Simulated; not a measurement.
# SiPNH (doublet): PBE, r2SCAN, PBE0, B3LYP, r2SCANh over vertical spin and charge gaps and displaced geometries, cc-pVDZ, part 2 of 3

Gaussian basis; cc-pVDZ, all electrons in the functionals. Earlier steps stand in the parts before.

## (13) r2SCAN, displaced geometry v2

in.yaml reads:

```yaml
crystal:
  periodic: [false, false, false]
  atoms:
    - {symbol: P, position_ang: [0.064708, -0.079036, 1.516991]}
    - {symbol: N, position_ang: [-0.100166, 0.085012, -0.101231]}
    - {symbol: Si, position_ang: [-0.023546, 0.000456, -1.690012]}
    - {symbol: H, position_ang: [0.059563, 1.234711, 1.880911]}
basis:
  gaussian: {orbitals: cc-pVDZ}
magnetization: {spin_polarized: true, initial_magnetization: 1}
hamiltonian: {xc: {name: r2SCAN}}
output: {forces: true}
```

Started as:

```sh
$ dft run in.yaml --threads 1 --pin off --events-out ev --progress --plain --max-ram 2393MiB
```

The log of the run:

```text
Functional definition: r2SCAN
  name "r2SCAN"
  cite "Furness, Kaplan, Ning, Perdew & Sun, J. Phys. Chem. Lett. 11, 8208 (2020) doi:10.1021/acs.jpclett.0c02405"
  cite "Furness, Kaplan, Ning, Perdew & Sun, J. Phys. Chem. Lett. 11, 9248 (2020) doi:10.1021/acs.jpclett.0c03077"
  parent r2scan
  parameter k0 = 0.174
  parameter k1 = 0.065
  parameter a1 = 4.9479
  exchange = r2scan_x(k0 = k0, k1 = k1, a1 = a1)
  correlation = r2scan_c
556 factors; integrals over basis functions are off by at most 1.2e-3 eV
mean field evaluation 1: about -18659.7802 eV, gradient 4.5e1 eV
mean field evaluation 2: about -18580.0027 eV, gradient 1.0e2 eV
mean field evaluation 4: about -18666.9744 eV, gradient 1.5e1 eV
mean field evaluation 8: about -18668.8837 eV, gradient 1.7e-1 eV
mean field evaluation 16: about -18668.8810 eV, gradient 6.7e-4 eV
mean field -18668.88096976 eV, -686.0687214166 hartree, gradient 5.7e-5 eV, S^2 0.766961; 0 other end points of the search recorded, 0 dependent functions left out
the calculation of the forces begins
reference -18668.88097911 eV, -686.0687217604 hartree; 19, 18 occupied and 36, 37 virtual orbitals, 556 factors
Total energy: -18668.88097911 eV, -686.0687217604 hartree
Atom 0 at     0.064708    -0.079036     1.516991 Å, force     0.000638    -2.142026     0.594423 eV/Å
Atom 1 at    -0.100166     0.085012    -0.101231 Å, force     0.156033     0.193668    -0.100294 eV/Å
Atom 2 at    -0.023546     0.000456    -1.690012 Å, force    -0.113725    -0.025172    -0.932668 eV/Å
Atom 3 at     0.059563     1.234711     1.880911 Å, force    -0.042946     1.973530     0.438540 eV/Å
Dipole moment:     0.031463     0.109093    -0.118123 e Å
```

Wall time 5 s (1 thread of Arm Neoverse V1, shared host).

From the report: ⟨S²⟩ of the determinant 0.767 (pure doublet: 0.75).

From charge 0, doublet: +0.089 eV.

## (14) PBE0, charge 0, doublet

in.yaml reads:

```yaml
crystal:
  periodic: [false, false, false]
  atoms:
    - {symbol: P, position_ang: [0.000000, -0.087651, 1.520772]}
    - {symbol: N, position_ang: [0.000000, 0.068024, -0.109044]}
    - {symbol: Si, position_ang: [0.000000, 0.015891, -1.689645]}
    - {symbol: H, position_ang: [0.000000, 1.305416, 1.863064]}
basis:
  gaussian: {orbitals: cc-pVDZ}
magnetization: {spin_polarized: true, initial_magnetization: 1}
hamiltonian: {xc: {name: PBE0}}
output: {forces: true, orbitals: {seedname: orbitals}}
```

The command is unchanged.

The log of the run:

```text
Functional definition: PBE0
  name "PBE0"
  cite "Adamo & Barone, J. Chem. Phys. 110, 6158 (1999) doi:10.1063/1.478522"
  cite "Perdew, Burke & Ernzerhof, Phys. Rev. Lett. 77, 3865 (1996) doi:10.1103/PhysRevLett.77.3865"
  parent pbe
  parameter a = 0.25
  parameter kappa = 0.804
  parameter beta = 0.06672455060314922
  exchange = (1 - a)*pbe_x(kappa = kappa, mu = beta*pi^2/3) + a*exact_x
  correlation = pbe_c(beta = beta)
556 factors; integrals over basis functions are off by at most 1.4e-3 eV
mean field evaluation 1: about -18655.2432 eV, gradient 4.0e1 eV
mean field evaluation 2: about -18605.5871 eV, gradient 9.3e1 eV
mean field evaluation 4: about -18662.2674 eV, gradient 5.7e0 eV
mean field evaluation 8: about -18662.6006 eV, gradient 4.0e-1 eV
mean field evaluation 16: about -18662.6037 eV, gradient 2.1e-3 eV
mean field -18662.60366352 eV, -685.8380346673 hartree, gradient 3.3e-5 eV, S^2 0.765104; 0 other end points of the search recorded, 0 dependent functions left out
the calculation of the forces begins
reference -18662.60368560 eV, -685.8380354785 hartree; 19, 18 occupied and 36, 37 virtual orbitals, 556 factors
Total energy: -18662.60368560 eV, -685.8380354785 hartree
Atom 0 at     0.000000    -0.087651     1.520772 Å, force     0.000000    -0.364750     0.836284 eV/Å
Atom 1 at     0.000000     0.068024    -0.109044 Å, force    -0.000000     0.111153     0.151358 eV/Å
Atom 2 at     0.000000     0.015891    -1.689645 Å, force     0.000000    -0.028521    -1.054080 eV/Å
Atom 3 at     0.000000     1.305416     1.863064 Å, force     0.000000     0.282118     0.066438 eV/Å
Dipole moment:    -0.000000     0.088716    -0.182070 e Å
```

It took 3 s on 1 thread of Arm Neoverse V1, shared host.

From the report: ⟨S²⟩ of the determinant 0.765 (pure doublet: 0.75).

## (15) PBE0, charge 0, quartet

in.yaml, as its differences from that of step 14:

```diff
@@ -9,4 +9,4 @@
   gaussian: {orbitals: cc-pVDZ}
-magnetization: {spin_polarized: true, initial_magnetization: 1}
+magnetization: {spin_polarized: true, initial_magnetization: 3}
 hamiltonian: {xc: {name: PBE0}}
-output: {forces: true, orbitals: {seedname: orbitals}}
+output: {orbitals: {seedname: orbitals}}
```

The command is unchanged.

The log of the run (excerpt; [...] marks lines left out):

```text
Functional definition: PBE0
  name "PBE0"
  cite "Adamo & Barone, J. Chem. Phys. 110, 6158 (1999) doi:10.1063/1.478522"
  cite "Perdew, Burke & Ernzerhof, Phys. Rev. Lett. 77, 3865 (1996) doi:10.1103/PhysRevLett.77.3865"
  parent pbe
[...]
556 factors; integrals over basis functions are off by at most 1.4e-3 eV
[...]
mean field -18659.14725117 eV, -685.7110138564 hartree, gradient 1.1e-5 eV, S^2 3.766676; 3 other end points of the search recorded, 0 dependent functions left out
reference -18659.14727324 eV, -685.7110146673 hartree; 20, 17 occupied and 35, 38 virtual orbitals, 556 factors
Total energy: -18659.14727324 eV, -685.7110146673 hartree
```

Run time: 4.3 s. Hardware: 1 thread of Arm Neoverse V1, shared host.

From the report: ⟨S²⟩ of the determinant 3.767 (pure quartet: 3.75).

From charge 0, doublet: +3.456 eV.

## (16) PBE0, charge 1, singlet

in.yaml, as its differences from that of step 15:

```diff
@@ -9,3 +9,4 @@
   gaussian: {orbitals: cc-pVDZ}
-magnetization: {spin_polarized: true, initial_magnetization: 3}
+total_charge: 1
+magnetization: {spin_polarized: true, initial_magnetization: 0}
 hamiltonian: {xc: {name: PBE0}}
```

Same command.

The log of the run (excerpt; [...] marks lines left out):

```text
Functional definition: PBE0
  name "PBE0"
  cite "Adamo & Barone, J. Chem. Phys. 110, 6158 (1999) doi:10.1063/1.478522"
  cite "Perdew, Burke & Ernzerhof, Phys. Rev. Lett. 77, 3865 (1996) doi:10.1103/PhysRevLett.77.3865"
  parent pbe
[...]
556 factors; integrals over basis functions are off by at most 1.4e-3 eV
[...]
mean field -18654.81498303 eV, -685.5518059385 hartree, gradient 2.2e-6 eV, S^2 0.000000; 1 other end points of the search recorded, 0 dependent functions left out
reference -18654.81500431 eV, -685.5518067205 hartree; 18, 18 occupied and 37, 37 virtual orbitals, 556 factors
Total energy: -18654.81500431 eV, -685.5518067205 hartree
```

Run time: 2.7 s. Hardware: 1 thread of Arm Neoverse V1, shared host.

From the report: ⟨S²⟩ of the determinant 0.000 (pure singlet: 0.00).

From charge 0, doublet: +7.789 eV.

Orbitals, density, ELF and potential are computed afterwards from the orbital file.

Frontier orbitals at PBE0/cc-pVDZ (alpha spin), with the share of their density that lies nearest to each atom:

```csv
orbital,energy (eV),lies on
HOMO-1,-14.58,Si3 78 %; N2 16 %
HOMO,-13.53,N2 35 %; P1 33 %; H4 18 %
LUMO,-9.85,P1 57 %; Si3 23 %; N2 13 %
```

ELF in a plane through or near 4 of the atoms.

Values, 10 rows by 14 columns:
```
0.00 0.00 0.00 0.00 0.00 0.00 0.00 0.01 0.06 0.03 0.00 0.00 0.00 0.00
0.00 0.00 0.00 0.00 0.00 0.00 0.00 0.31 0.89 0.89 0.54 0.02 0.00 0.00
0.00 0.00 0.08 0.21 0.09 0.08 0.03 0.38 0.98 1.00 0.93 0.16 0.00 0.00
0.00 0.33 0.86 0.81 0.50 0.68 0.56 0.48 0.28 0.88 0.87 0.18 0.00 0.00
0.04 0.88 1.00 0.53 0.16 0.87 0.31 0.80 0.69 0.33 0.55 0.05 0.00 0.00
0.11 0.97 1.00 0.25 0.76 0.85 0.27 0.77 0.53 0.99 0.94 0.17 0.00 0.00
0.06 0.91 1.00 0.74 0.22 0.65 0.79 0.30 0.55 1.00 1.00 0.62 0.00 0.00
0.01 0.55 0.97 0.98 0.78 0.41 0.37 0.03 0.27 0.99 0.98 0.20 0.00 0.00
0.00 0.02 0.24 0.59 0.44 0.09 0.01 0.00 0.01 0.12 0.06 0.00 0.00 0.00
0.00 0.00 0.00 0.00 0.00 0.00 0.00 0.00 0.00 0.00 0.00 0.00 0.00 0.00
```
The map spans 9.4 Å across and 6.5 Å up, centred on the molecule. Atoms in the plane (x, y in Å): P1 (1.0, 0.7), N2 (-0.6, 0.1), Si3 (-2.1, -0.2), H4 (1.7, -0.6).

log10 of the density (e/Å³) in the same plane.

Ten even steps from '0' (-4.0) to '9' (1.7):
```
0000000000000111221110000000
0000000000001222222221000000
0000011111112333443332100000
0001122222223344444432210000
0011222333333445555443210000
0122334444445556666553311000
1123344555555666776654321000
1233455555666667996654321000
2234556666777778996654321000
2234566887789776776654321000
2244567997778776667654321000
2244566987677766667664321000
2234556666666555566654321000
1234455555555444455553310000
1233445555444433444443210000
0122334443333222233322100000
0112233333222111122221000000
0011222222211000111110000000
0000011111000000000000000000
0000000000000000000000000000
```
The map spans 9.4 Å across and 6.5 Å up, centred on the molecule. Atoms in the plane (x, y in Å): P1 (1.0, 0.7), N2 (-0.6, 0.1), Si3 (-2.1, -0.2), H4 (1.7, -0.6).

On the surface of density 0.002 e/bohr³ the electrostatic potential runs from 4.51 to 7.06 V.

## (17) PBE0, charge 1, triplet

in.yaml, as its differences from that of step 16:

```diff
@@ -10,3 +10,3 @@
 total_charge: 1
-magnetization: {spin_polarized: true, initial_magnetization: 0}
+magnetization: {spin_polarized: true, initial_magnetization: 2}
 hamiltonian: {xc: {name: PBE0}}
```

Same command.

The log of the run (excerpt; [...] marks lines left out):

```text
Functional definition: PBE0
  name "PBE0"
  cite "Adamo & Barone, J. Chem. Phys. 110, 6158 (1999) doi:10.1063/1.478522"
  cite "Perdew, Burke & Ernzerhof, Phys. Rev. Lett. 77, 3865 (1996) doi:10.1103/PhysRevLett.77.3865"
  parent pbe
[...]
556 factors; integrals over basis functions are off by at most 1.4e-3 eV
[...]
mean field -18653.48732885 eV, -685.5030155475 hartree, gradient 6.8e-5 eV, S^2 2.009250; 0 other end points of the search recorded, 0 dependent functions left out
reference -18653.48735139 eV, -685.5030163756 hartree; 19, 17 occupied and 36, 38 virtual orbitals, 556 factors
Total energy: -18653.48735139 eV, -685.5030163756 hartree
```

Run time: 2.7 s. Hardware: 1 thread of Arm Neoverse V1, shared host.

From the report: ⟨S²⟩ of the determinant 2.009 (pure triplet: 2.00).

From charge 0, doublet: +9.116 eV.

## (18) PBE0, displaced geometry v1

in.yaml reads:

```yaml
crystal:
  periodic: [false, false, false]
  atoms:
    - {symbol: P, position_ang: [-0.016955, -0.100698, 1.543593]}
    - {symbol: N, position_ang: [-0.017788, 0.038834, -0.097377]}
    - {symbol: Si, position_ang: [0.030176, 0.046011, -1.720591]}
    - {symbol: H, position_ang: [-0.072601, 1.272722, 1.861921]}
basis:
  gaussian: {orbitals: cc-pVDZ}
magnetization: {spin_polarized: true, initial_magnetization: 1}
hamiltonian: {xc: {name: PBE0}}
output: {forces: true, orbitals: {seedname: orbitals}}
```

Launched as before.

The log of the run:

```text
Functional definition: PBE0
  name "PBE0"
  cite "Adamo & Barone, J. Chem. Phys. 110, 6158 (1999) doi:10.1063/1.478522"
  cite "Perdew, Burke & Ernzerhof, Phys. Rev. Lett. 77, 3865 (1996) doi:10.1103/PhysRevLett.77.3865"
  parent pbe
  parameter a = 0.25
  parameter kappa = 0.804
  parameter beta = 0.06672455060314922
  exchange = (1 - a)*pbe_x(kappa = kappa, mu = beta*pi^2/3) + a*exact_x
  correlation = pbe_c(beta = beta)
557 factors; integrals over basis functions are off by at most 1.3e-3 eV
mean field evaluation 1: about -18655.1603 eV, gradient 4.0e1 eV
mean field evaluation 2: about -18600.2659 eV, gradient 9.5e1 eV
mean field evaluation 4: about -18662.2075 eV, gradient 6.2e0 eV
mean field evaluation 8: about -18662.5938 eV, gradient 5.0e-1 eV
mean field evaluation 16: about -18662.5986 eV, gradient 3.5e-3 eV
mean field -18662.59856768 eV, -685.8378473986 hartree, gradient 3.6e-5 eV, S^2 0.768210; 0 other end points of the search recorded, 0 dependent functions left out
the calculation of the forces begins
reference -18662.59858989 eV, -685.8378482147 hartree; 19, 18 occupied and 36, 37 virtual orbitals, 557 factors
Total energy: -18662.59858989 eV, -685.8378482147 hartree
Atom 0 at    -0.016955    -0.100698     1.543593 Å, force     0.012470    -0.860185     0.228476 eV/Å
Atom 1 at    -0.017788     0.038834    -0.097377 Å, force     0.071480     0.123112    -1.231365 eV/Å
Atom 2 at     0.030176     0.046011    -1.720591 Å, force    -0.048650    -0.044057     0.827523 eV/Å
Atom 3 at    -0.072601     1.272722     1.861921 Å, force    -0.035300     0.781129     0.175367 eV/Å
Dipole moment:     0.006450     0.111135    -0.185865 e Å
```

Run time: 3.1 s. Hardware: 1 thread of Arm Neoverse V1, shared host.

From the report: ⟨S²⟩ of the determinant 0.768 (pure doublet: 0.75).

From charge 0, doublet: +0.005 eV.

The fields below are evaluated on a grid from the run's orbitals.

Frontier orbitals at PBE0/cc-pVDZ (alpha spin), with the share of their density that lies nearest to each atom:

```csv
orbital,energy (eV),lies on
HOMO-1,-7.20,N2 35 %; P1 31 %; H4 18 %
HOMO,-5.66,P1 50 %; Si3 28 %; N2 14 %
LUMO,-1.67,Si3 72 %; N2 20 %
```

ELF in a plane through or near 4 of the atoms.

Values, 10 rows by 14 columns:
```
0.00 0.00 0.00 0.00 0.00 0.00 0.00 0.00 0.00 0.00 0.00 0.00 0.00 0.00
0.00 0.01 0.09 0.20 0.16 0.04 0.00 0.00 0.01 0.02 0.01 0.00 0.00 0.00
0.00 0.18 0.67 0.81 0.62 0.23 0.05 0.00 0.19 0.79 0.58 0.03 0.00 0.00
0.05 0.74 0.98 0.95 0.65 0.52 0.55 0.08 0.62 1.00 0.99 0.47 0.00 0.00
0.13 0.92 0.99 0.12 0.81 0.62 0.82 0.53 0.77 1.00 0.97 0.27 0.00 0.00
0.14 0.89 0.98 0.23 0.55 0.82 0.90 0.82 0.22 0.58 0.57 0.04 0.00 0.00
0.03 0.58 0.92 0.84 0.51 0.79 0.76 0.49 0.65 0.28 0.61 0.10 0.00 0.00
0.00 0.14 0.54 0.57 0.35 0.48 0.28 0.44 0.83 0.96 0.86 0.20 0.00 0.00
0.00 0.00 0.03 0.05 0.04 0.02 0.01 0.32 0.89 0.92 0.67 0.08 0.00 0.00
0.00 0.00 0.00 0.00 0.00 0.00 0.00 0.08 0.29 0.29 0.06 0.00 0.00 0.00
```
The map spans 9.5 Å across and 6.5 Å up, centred on the molecule. Atoms in the plane (x, y in Å): P1 (1.0, -0.7), N2 (-0.5, -0.2), Si3 (-2.1, 0.2), H4 (1.6, 0.6).

log10 of the density (e/Å³) in the same plane.

Values, 10 rows by 14 columns:
```
-4.0 -4.0 -3.6 -3.4 -3.4 -3.6 -4.0 -4.0 -4.0 -4.0 -4.0 -4.0 -4.0 -4.0
-3.9 -3.1 -2.6 -2.3 -2.3 -2.6 -3.1 -3.6 -3.1 -2.9 -3.1 -3.7 -4.0 -4.0
-3.3 -2.5 -1.9 -1.6 -1.5 -1.8 -2.2 -2.6 -2.2 -1.9 -2.2 -2.9 -3.9 -4.0
-2.8 -1.9 -1.1 -0.7 -0.6 -0.8 -1.0 -1.4 -1.0 -0.6 -1.1 -2.2 -3.3 -4.0
-2.5 -1.6 -0.6 -0.1  1.2 -0.1  0.2 -0.4 -0.3  0.1 -0.6 -1.9 -3.1 -4.0
-2.5 -1.6 -0.7 -0.1  1.0  0.2  1.8  0.1  0.3  0.0 -0.7 -1.9 -3.1 -4.0
-2.8 -2.0 -1.2 -0.8 -0.7 -0.3  0.0 -0.1  1.5  0.3 -0.8 -2.0 -3.1 -4.0
-3.3 -2.5 -1.9 -1.6 -1.4 -1.2 -1.0 -0.7 -0.2 -0.3 -1.1 -2.1 -3.2 -4.0
-4.0 -3.3 -2.8 -2.6 -2.5 -2.4 -2.1 -1.5 -1.1 -1.2 -1.7 -2.6 -3.7 -4.0
-4.0 -4.0 -3.7 -3.7 -3.7 -3.7 -3.2 -2.5 -2.2 -2.3 -2.7 -3.5 -4.0 -4.0
```
The map spans 9.5 Å across and 6.5 Å up, centred on the molecule. Atoms in the plane (x, y in Å): P1 (1.0, -0.7), N2 (-0.5, -0.2), Si3 (-2.1, 0.2), H4 (1.6, 0.6).

On the surface of density 0.002 e/bohr³ the electrostatic potential runs from -0.59 V near P1 to 1.00 V near Si3.

The spin density lies nearest to P1 53 %; Si3 27 %; N2 13 % (both signs); H4 8 %.

## (19) PBE0, displaced geometry v2

in.yaml reads:

```yaml
crystal:
  periodic: [false, false, false]
  atoms:
    - {symbol: P, position_ang: [0.064708, -0.079036, 1.516991]}
    - {symbol: N, position_ang: [-0.100166, 0.085012, -0.101231]}
    - {symbol: Si, position_ang: [-0.023546, 0.000456, -1.690012]}
    - {symbol: H, position_ang: [0.059563, 1.234711, 1.880911]}
basis:
  gaussian: {orbitals: cc-pVDZ}
magnetization: {spin_polarized: true, initial_magnetization: 1}
hamiltonian: {xc: {name: PBE0}}
output: {forces: true, orbitals: {seedname: orbitals}}
```

The command is unchanged.

The log of the run:

```text
Functional definition: PBE0
  name "PBE0"
  cite "Adamo & Barone, J. Chem. Phys. 110, 6158 (1999) doi:10.1063/1.478522"
  cite "Perdew, Burke & Ernzerhof, Phys. Rev. Lett. 77, 3865 (1996) doi:10.1103/PhysRevLett.77.3865"
  parent pbe
  parameter a = 0.25
  parameter kappa = 0.804
  parameter beta = 0.06672455060314922
  exchange = (1 - a)*pbe_x(kappa = kappa, mu = beta*pi^2/3) + a*exact_x
  correlation = pbe_c(beta = beta)
556 factors; integrals over basis functions are off by at most 1.2e-3 eV
mean field evaluation 1: about -18655.1336 eV, gradient 4.0e1 eV
mean field evaluation 2: about -18603.8579 eV, gradient 9.3e1 eV
mean field evaluation 4: about -18662.1766 eV, gradient 5.7e0 eV
mean field evaluation 8: about -18662.5078 eV, gradient 4.3e-1 eV
mean field evaluation 16: about -18662.5114 eV, gradient 2.5e-3 eV
mean field -18662.51140700 eV, -685.8346443025 hartree, gradient 3.5e-5 eV, S^2 0.765685; 0 other end points of the search recorded, 0 dependent functions left out
the calculation of the forces begins
reference -18662.51142928 eV, -685.8346451215 hartree; 19, 18 occupied and 36, 37 virtual orbitals, 556 factors
Total energy: -18662.51142928 eV, -685.8346451215 hartree
Atom 0 at     0.064708    -0.079036     1.516991 Å, force    -0.000487    -2.137439     0.554713 eV/Å
Atom 1 at    -0.100166     0.085012    -0.101231 Å, force     0.170699     0.168895    -0.439112 eV/Å
Atom 2 at    -0.023546     0.000456    -1.690012 Å, force    -0.127976    -0.003800    -0.551391 eV/Å
Atom 3 at     0.059563     1.234711     1.880911 Å, force    -0.042236     1.972344     0.435790 eV/Å
Dipole moment:     0.032651     0.103684    -0.177934 e Å
```

Wall time 3.1 s (1 thread of Arm Neoverse V1, shared host).

From the report: ⟨S²⟩ of the determinant 0.766 (pure doublet: 0.75).

From charge 0, doublet: +0.092 eV.

[end of part 2 of 3]
